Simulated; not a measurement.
# AlPH (quartet): inputs that go wrong at distance Al1–H3 = 1.739 Å

2 inputs are run for AlPH (quartet) as typed; the log has to tell whether the result can be used and what must change.

Computed with an electronic-structure code, Gaussian basis. Level: the settings change from run to run.

18 further runs of the same task are left out: 14 that didn't finish, 4 set aside as unsound or not needed.

### 1 The geometry

The geometry derives from a PBE0/def2-TZVP stationary point (not a proven minimum). One bond is set to the value named and the two fragments are kept rigid.

3 atoms, charge 0, spin multiplicity 4.

Atoms are counted from 1 here; the program's logs count them from 0.

Bond lengths: Al1–P2 2.386 Å, Al1–H3 1.739 Å. Angles: P2–Al1–H3 114.3°.

As a file:

```xyz
3
charge 0, multiplicity 4
Al    0.00000   -0.10958    1.23670
P     0.00000    0.04913   -1.14424
H     0.00000    1.42376    2.05706
```

### 2 Attempt 1

File in.yaml:

```yaml
crystal:
  periodic: [false, false, false]
  atoms:
    - {symbol: Al, position_ang: [0.000000, -0.109580, 1.236704]}
    - {symbol: P, position_ang: [0.000000, 0.049125, -1.144245]}
    - {symbol: H, position_ang: [0.000000, 1.423762, 2.057060]}
basis:
  gaussian: {orbitals: 6-31G}
magnetization: {spin_polarized: false, initial_magnetization: 4}
correlation: {method: fic_mrcisd_q, electrons: all, active_space: {window: {electrons: 3, orbitals: 5}, states: [{multiplicity: 4, weights: [1, 1, 1]}], root: 0}}
accuracy: high
```

Started as:

```console
$ dft run in.yaml --threads 1 --pin off --events-out ev --progress --plain --max-ram 2393MiB
```

The program printed:

```text
Error: a molecule whose nuclei and cores have a total charge of 29 cannot have a net charge of 0 together with 4 unpaired electrons
```

Wall time 0.03 s (1 thread of Arm Neoverse V2, shared host).

Diagnosis: The run was refused. The number of unpaired electrons doesn't fit the electron count. To mend it, make charge and initial_magnetization agree.

### 3 Attempt 2

File in.yaml:

```yaml
crystal:
  periodic: [false, false, false]
  atoms:
    - {symbol: Al, position_ang: [0.000000, -0.109580, 1.236704]}
    - {symbol: P, position_ang: [0.000000, 0.049125, -1.144245]}
    - {symbol: H, position_ang: [0.000000, 1.423762, 2.057060]}
basis:
  gaussian: {orbitals: 6-31G}
magnetization: {spin_polarized: false, initial_magnetization: 3}
correlation: {method: ccsd_t, frozen_orbitals: {Al: 9}}
```

Same command.

The program printed:

```text
Functional definition: HF
  name "HF"
  cite "Fock, Z. Phys. 61, 126 (1930) doi:10.1007/BF01340294"
  parent pbe
  exchange = exact_x
  correlation = 0
Error: "frozen_orbitals" has no count for P
```

Wall time 0.03 s (1 thread of Arm Neoverse V2, shared host).

**Diagnosis.** The run was refused. The frozen-orbital counts are incomplete or too large. Fix: leave frozen_orbitals out, or give each element a count that its core has.

### 4 How the runs ended

```csv
attempt,level,ended,cause,time
1,"MRCISD+Q(3,5)/6-31G",refused,the number of unpaired electrons doesn't fit the electron count,0.03 s
2,CCSD(T) on ROHF/6-31G,refused,the frozen-orbital counts are incomplete or too large,0.03 s
```

2 refused.
